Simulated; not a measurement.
Elastic constant C12 (GPa) along a series of related solids, from r²SCAN (PAW).

| solid | r²SCAN | measured |
|---|---|---|
| bcc Li | 12.2 | – |
| bcc Na | 7.10 | 6.7‡† |
| bcc K | 3.21 | – |
| bcc Rb | 2.44 | 2.87‡† |
| bcc Cs | 1.67 | 2.16‡† |

r²SCAN less measured, from the printed values: bcc Na‡ +6.0 %, bcc Rb‡ -15.0 %, bcc Cs‡ -23 %.

A member of the series is missing where a level wasn't run or failed, where a doubt is noted on the run or the magnetic state, for phases of high temperature or layered ones, and where values are held back for tests.

Spin–orbit coupling is left out, also for the solids with elements from indium on (bcc Cs); its size isn't shown.

Each level is taken at its own relaxed cell. The program's density-functional and Hartree–Fock values are scalar-relativistic unless marked +SOC, with PAW data made under PBE.

Measured values are for low temperature or corrected to a static lattice; ‡ marks uncorrected values at room or unstated temperature. References as tabulated in arXiv:1601.06701.

† marks references with one source in our tables, § those from which a value of another source on file, of any temperature and not printed here, differs by over 15 %; either can be at fault.
